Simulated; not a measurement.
Question: TiCo (CsCl type, Pm-3m) is relaxed with plane-wave PAW r²SCAN. What lattice parameters of the conventional cell result?

Answer: a = 2.989 Å.

These are the values of the symmetrised cell.

Measured, for comparison: a (Å) 2.995 [room temperature; as given in arXiv:1910.09660] against 2.989. The calculation is for a static lattice.

Symmetry was held in the r²SCAN relaxation, as lowered by the spin order. Spin order of the final state: ferrimagnetic, chosen from 4 collinear starts compared on coarse meshes (ties went to the first, and starts can fall back to one state), not a proven ground state. Other orbital occupations within this spin state were not tried.

Potentials: the later of the program's two PAW sets.
